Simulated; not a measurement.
# AlBH (quartet): the correlation ladder at distance B1–Al2 = 2.171 Å, 6-31G, part 2 of 2

Gaussian basis; 6-31G, core rule «outside noble gas», up to 6 orbitals frozen. Earlier steps stand in the parts before.

## 12. CASSCF and MRCISD+Q, 5 electrons in 5 orbitals

in.yaml reads:

```yaml
crystal:
  periodic: [false, false, false]
  atoms:
    - {symbol: B, position_ang: [0.000000, 0.000000, 0.328633]}
    - {symbol: Al, position_ang: [0.000000, 0.000000, -1.842367]}
    - {symbol: H, position_ang: [0.000000, 0.000000, 1.513733]}
basis:
  gaussian: {orbitals: 6-31G}
magnetization: {spin_polarized: false, initial_magnetization: 3}
correlation: {method: fic_mrcisd_q, electrons: outside_noble_gas, active_space: {window: {electrons: 5, orbitals: 5}}}
```

Command:

```console
$ dft run in.yaml --threads 1 --pin off --events-out ev --progress --plain --max-ram 2393MiB
```

What it wrote, shortened:

```text
Functional definition: HF
  name "HF"
  cite "Fock, Z. Phys. 61, 126 (1930) doi:10.1007/BF01340294"
  parent pbe
[...]
296 factors; integrals over basis functions are off by at most 2.5e-4 eV
[...]
mean field -7265.85163381 eV, -267.0151225713 hartree, gradient 1.9e-6 eV, S^2 3.750000; 2 other end points of the search recorded, 0 dependent functions left out
reference -7265.85163381 eV, -267.0151225713 hartree; 11, 8 occupied and 13, 16 virtual orbitals, 296 factors
state -7266.23265012 eV, -267.0291246626 hartree
contracted CI cycle   1: correlation 0.00000000 eV, 0.0000000000 hartree, residual 8.58e0 eV
contracted CI cycle   2: correlation -1.91387077 eV, -0.0703334535 hartree, residual 2.08e0 eV
contracted CI cycle   3: correlation -2.04315185 eV, -0.0750844457 hartree, residual 6.09e-1 eV
contracted CI cycle   4: correlation -2.05484954 eV, -0.0755143279 hartree, residual 1.56e-1 eV
contracted CI cycle   5: correlation -2.05565269 eV, -0.0755438430 hartree, residual 4.72e-2 eV
contracted CI cycle   6: correlation -2.05572290 eV, -0.0755464233 hartree, residual 1.67e-2 eV
contracted CI cycle   7: correlation -2.05573165 eV, -0.0755467448 hartree, residual 5.77e-3 eV
contracted CI cycle   8: correlation -2.05573273 eV, -0.0755467843 hartree, residual 1.81e-3 eV
contracted CI cycle   9: correlation -2.05573284 eV, -0.0755467884 hartree, residual 5.81e-4 eV
state -7266.23265012 eV, -267.0291246626 hartree; corrected -7268.45248727 eV, -267.1107021729 hartree
Total energy: -7268.45248727 eV, -267.1107021729 hartree
```

Wall time 0.84 s (1 thread of Arm Neoverse V1, shared host).

From the report: 8 determinants; active occupations 1.95, 1.03, 1.00, 0.97, 0.05.

## 13. CASSCF and NEVPT2, 5 electrons in 5 orbitals

in.yaml: that of step 12 with these lines changed.

```diff
@@ -9,2 +9,2 @@
 magnetization: {spin_polarized: false, initial_magnetization: 3}
-correlation: {method: fic_mrcisd_q, electrons: outside_noble_gas, active_space: {window: {electrons: 5, orbitals: 5}}}
+correlation: {method: sc_nevpt2, electrons: outside_noble_gas, active_space: {window: {electrons: 5, orbitals: 5}}}
```

Launched as before.

What it wrote:

```text
Functional definition: HF
  name "HF"
  cite "Fock, Z. Phys. 61, 126 (1930) doi:10.1007/BF01340294"
  parent pbe
  exchange = exact_x
  correlation = 0
296 factors; integrals over basis functions are off by at most 2.5e-4 eV
mean field evaluation 1: about -7264.9278 eV, gradient 7.3e0 eV
mean field evaluation 2: about -7264.9293 eV, gradient 7.3e0 eV
mean field evaluation 4: about -7265.7349 eV, gradient 1.2e0 eV
mean field evaluation 8: about -7265.8391 eV, gradient 4.5e-1 eV
mean field evaluation 16: about -7265.8473 eV, gradient 5.6e-3 eV
mean field evaluation 32: about -7265.8516 eV, gradient 3.3e-4 eV
mean field -7265.85163381 eV, -267.0151225713 hartree, gradient 1.9e-6 eV, S^2 3.750000; 2 other end points of the search recorded, 0 dependent functions left out
reference -7265.85163381 eV, -267.0151225713 hartree; 11, 8 occupied and 13, 16 virtual orbitals, 296 factors
state -7266.23265012 eV, -267.0291246626 hartree
state -7266.23265012 eV, -267.0291246626 hartree; corrected -7267.81518582 eV, -267.0872817767 hartree
Total energy: -7267.81518582 eV, -267.0872817767 hartree
```

Wall time 0.48 s (1 thread of Arm Neoverse V1, shared host).

From the report: 8 determinants; active occupations 1.95, 1.03, 1.00, 0.97, 0.05.

## 14. CASSCF and MRCISD+Q, 7 electrons in 9 orbitals

in.yaml: that of step 13 with these lines changed.

```diff
@@ -9,2 +9,2 @@
 magnetization: {spin_polarized: false, initial_magnetization: 3}
-correlation: {method: sc_nevpt2, electrons: outside_noble_gas, active_space: {window: {electrons: 5, orbitals: 5}}}
+correlation: {method: fic_mrcisd_q, electrons: outside_noble_gas, active_space: {window: {electrons: 7, orbitals: 9}, shells: [{species: Al, l: s, shell: 3}, {species: Al, l: p, shell: 3}, {species: B, l: s, shell: 2}, {species: B, l: p, shell: 2}, {species: H, l: s, shell: 1}]}}
```

Launched as before.

What it wrote, shortened:

```text
Functional definition: HF
  name "HF"
  cite "Fock, Z. Phys. 61, 126 (1930) doi:10.1007/BF01340294"
  parent pbe
[...]
491 factors; integrals over basis functions are off by at most 1.6e-7 eV
[...]
mean field -7265.85168053 eV, -267.0151242883 hartree, gradient 2.1e-6 eV, S^2 3.750000; 2 other end points of the search recorded, 0 dependent functions left out
reference -7265.85168053 eV, -267.0151242883 hartree; 11, 8 occupied and 13, 16 virtual orbitals, 491 factors
state -7267.94167715 eV, -267.0919302476 hartree
contracted CI cycle   1: correlation 0.00000000 eV, 0.0000000000 hartree, residual 4.67e0 eV
contracted CI cycle   2: correlation -0.54443136 eV, -0.0200074834 hartree, residual 1.09e0 eV
contracted CI cycle   3: correlation -0.57077554 eV, -0.0209756140 hartree, residual 2.45e-1 eV
contracted CI cycle   4: correlation -0.57210733 eV, -0.0210245566 hartree, residual 5.80e-2 eV
contracted CI cycle   5: correlation -0.57218130 eV, -0.0210272751 hartree, residual 1.42e-2 eV
contracted CI cycle   6: correlation -0.57218573 eV, -0.0210274376 hartree, residual 3.73e-3 eV
contracted CI cycle   7: correlation -0.57218603 eV, -0.0210274489 hartree, residual 9.84e-4 eV
state -7267.94167715 eV, -267.0919302476 hartree; corrected -7268.52411181 eV, -267.1133343266 hartree
Total energy: -7268.52411181 eV, -267.1133343266 hartree
Checks for a lower state left out: starts, orbital_swaps
```

Run time: 4 s. Hardware: 1 thread of Arm Neoverse V1, shared host; peak memory 0.31 GiB.

From the report: 1,184 determinants; active occupations 1.97, 1.93, 1.01, 0.97, 0.97, 0.05, 0.05, 0.03, 0.02.

## 15. CASSCF and NEVPT2, 7 electrons in 9 orbitals

in.yaml reads:

```yaml
crystal:
  periodic: [false, false, false]
  atoms:
    - {symbol: B, position_ang: [0.000000, 0.000000, 0.328633]}
    - {symbol: Al, position_ang: [0.000000, 0.000000, -1.842367]}
    - {symbol: H, position_ang: [0.000000, 0.000000, 1.513733]}
basis:
  gaussian: {orbitals: 6-31G}
magnetization: {spin_polarized: false, initial_magnetization: 3}
correlation: {method: sc_nevpt2, electrons: outside_noble_gas, active_space: {window: {electrons: 7, orbitals: 9}, shells: [{species: Al, l: s, shell: 3}, {species: Al, l: p, shell: 3}, {species: B, l: s, shell: 2}, {species: B, l: p, shell: 2}, {species: H, l: s, shell: 1}]}}
```

Launched as before.

What it wrote:

```text
Functional definition: HF
  name "HF"
  cite "Fock, Z. Phys. 61, 126 (1930) doi:10.1007/BF01340294"
  parent pbe
  exchange = exact_x
  correlation = 0
491 factors; integrals over basis functions are off by at most 1.6e-7 eV
mean field evaluation 1: about -7264.9276 eV, gradient 7.3e0 eV
mean field evaluation 2: about -7264.9293 eV, gradient 7.3e0 eV
mean field evaluation 4: about -7265.7348 eV, gradient 1.2e0 eV
mean field evaluation 8: about -7265.8391 eV, gradient 4.5e-1 eV
mean field evaluation 16: about -7265.8473 eV, gradient 6.8e-3 eV
mean field evaluation 32: about -7265.8517 eV, gradient 8.2e-3 eV
mean field -7265.85168053 eV, -267.0151242883 hartree, gradient 2.1e-6 eV, S^2 3.750000; 2 other end points of the search recorded, 0 dependent functions left out
reference -7265.85168053 eV, -267.0151242883 hartree; 11, 8 occupied and 13, 16 virtual orbitals, 491 factors
state -7267.94167715 eV, -267.0919302476 hartree
state -7267.94167715 eV, -267.0919302476 hartree; corrected -7268.35061139 eV, -267.1069583037 hartree
Total energy: -7268.35061139 eV, -267.1069583037 hartree
Checks for a lower state left out: starts, orbital_swaps
```

Run time: 2.6 s. Hardware: 1 thread of Arm Neoverse V1, shared host.

From the report: 1,184 determinants; active occupations 1.97, 1.93, 1.01, 0.97, 0.97, 0.05, 0.05, 0.03, 0.02.

## 16. Full CI

in.yaml reads:

```yaml
crystal:
  periodic: [false, false, false]
  atoms:
    - {symbol: B, position_ang: [0.000000, 0.000000, 0.328633]}
    - {symbol: Al, position_ang: [0.000000, 0.000000, -1.842367]}
    - {symbol: H, position_ang: [0.000000, 0.000000, 1.513733]}
basis:
  gaussian: {orbitals: 6-31G}
magnetization: {spin_polarized: false, initial_magnetization: 3}
correlation: {method: fci, electrons: outside_noble_gas}
```

Same command.

What it wrote, shortened:

```text
Functional definition: HF
  name "HF"
  cite "Fock, Z. Phys. 61, 126 (1930) doi:10.1007/BF01340294"
  parent pbe
[...]
491 factors; integrals over basis functions are off by at most 1.6e-7 eV
[...]
mean field -7265.85168053 eV, -267.0151242883 hartree, gradient 2.1e-6 eV, S^2 3.750000; 2 other end points of the search recorded, 0 dependent functions left out
[...]
6 core orbitals not correlated: weight in the atoms' cores, before any rotation towards them, 1.000 or more for the frozen orbitals, at most 0.000 for the correlated occupied ones
reference -7265.85168053 eV, -267.0151242883 hartree; 5, 2 occupied and 13, 16 virtual orbitals, 491 factors
state -7268.53242627 eV, -267.1136398773 hartree
Total energy: -7268.53242627 eV, -267.1136398773 hartree
```

It took 5.5 s on 1 thread of Arm Neoverse V1, shared host.

From the report: 331,072 determinants, symmetry A2.

## 17. How many determinants matter

Natural occupations of the FCI state about the gap (report; correlated orbitals 1 to 10): 1.963, 1.919, 1.008, 0.960, 0.960, 0.055, 0.055, 0.036, 0.019, 0.007. The count of effectively unpaired electrons, Σ n²(2 − n)², is 3.05; a single determinant of this spin has 3.

## 18. The ladder

The yardstick is full CI for this spin, exact in this basis with these frozen cores. Rows without a time come out of other runs: HF, MP2 and CCSD of CCSD(T), CCSDT of CCSDT(Q), CASSCF and MRCISD of the multireference runs. The times of RCCSD(T), UCCSD(T) include forces.

Differences are taken before rounding.

```
          method  energy from the lowest RHF (kJ/mol)  from FCI (kJ/mol)    time
             RHF                                  0.0             +258.7        
             UHF                                 -8.3             +250.3   0.4 s
            RMP2                               -184.8              +73.9        
            UMP2                               -189.5              +69.2        
            CISD                               -234.9              +23.7  0.79 s
           RCCSD                               -245.3              +13.4        
           UCCSD                               -246.1              +12.5        
        RCCSD(T)                               -254.4               +4.3   1.3 s
        UCCSD(T)                               -254.7               +4.0   1.1 s
         BCCD(T)                               -254.3               +4.4   1.1 s
          RCCSDT                               -257.1               +1.6        
          UCCSDT                               -257.2               +1.4        
          CISDTQ                               -258.2               +0.5     6 s
       RCCSDT(Q)                               -258.2               +0.4   2.8 s
       UCCSDT(Q)                               -258.3               +0.4   2.5 s
         RCCSDTQ                               -258.6               +0.1    14 s
         UCCSDTQ                               -258.6                0.0    13 s
     CASSCF pair                                -36.8             +221.9        
     NEVPT2 pair                               -189.5              +69.2  0.48 s
     MRCISD pair                               -235.1              +23.5        
   MRCISD+Q pair                               -250.9               +7.7  0.84 s
  CASSCF valence                               -201.7              +57.0        
  NEVPT2 valence                               -241.1              +17.5   2.6 s
  MRCISD valence                               -256.9               +1.8        
MRCISD+Q valence                               -257.9               +0.8     4 s
             FCI                               -258.7                  0   5.5 s
```

Among the levels timed on like hardware and quicker than the yardstick, those that no quicker one beats, quickest first: UHF (0.4 s, +250.3 kJ/mol); NEVPT2 pair (0.48 s, +69.2 kJ/mol); CISD (0.79 s, +23.7 kJ/mol); MRCISD+Q pair (0.84 s, +7.7 kJ/mol); UCCSD(T) (1.1 s, +4.0 kJ/mol); UCCSDT(Q) (2.5 s, +0.4 kJ/mol).

## 19. What came out

This closing draws on all 2 parts.

| quantity | value |
| --- | --- |
| FCI below the RHF energy | -2.6808 eV |
| RMP2 from FCI | +73.9 kJ/mol |
| UMP2 from FCI | +69.2 kJ/mol |
| RCCSD from FCI | +13.4 kJ/mol |
| RCCSD(T) from FCI | +4.3 kJ/mol |
| UCCSD(T) from FCI | +4.0 kJ/mol |
| RCCSDT(Q) from FCI | +0.4 kJ/mol |
| UCCSDT(Q) from FCI | +0.4 kJ/mol |
| NEVPT2 pair from FCI | +69.2 kJ/mol |
| MRCISD+Q pair from FCI | +7.7 kJ/mol |
| NEVPT2 valence from FCI | +17.5 kJ/mol |
| levels within 1 kcal/mol (43 meV) | UCCSD(T), RCCSDT, UCCSDT, CISDTQ, RCCSDT(Q), UCCSDT(Q), RCCSDTQ, UCCSDTQ, MRCISD valence, MRCISD+Q valence |
| T1 diagnostic | 0.050 |
| effectively unpaired electrons | 3.05 |

What this shows: RCCSD(T) lands +4.3 kJ/mol from the yardstick (1.7 % of the correlation energy). The occupations are near whole numbers, but T1 = 0.050 shows that the orbitals relax strongly. Of the multireference levels listed MRCISD+Q valence comes nearest in total energy (+0.8 kJ/mol), which doesn't show that its space is the better one. These misses are within one basis, not against nature; the frozen cores of restricted and unrestricted runs differ, which can shift their rows.

UCCSDT(Q) reaches 0.4 kJ/mol from the reference in 2.5 s, where FCI took 5.5 s; the quickest level in the cost chart, UHF, takes 0.4 s and misses by 250.3 kJ/mol.
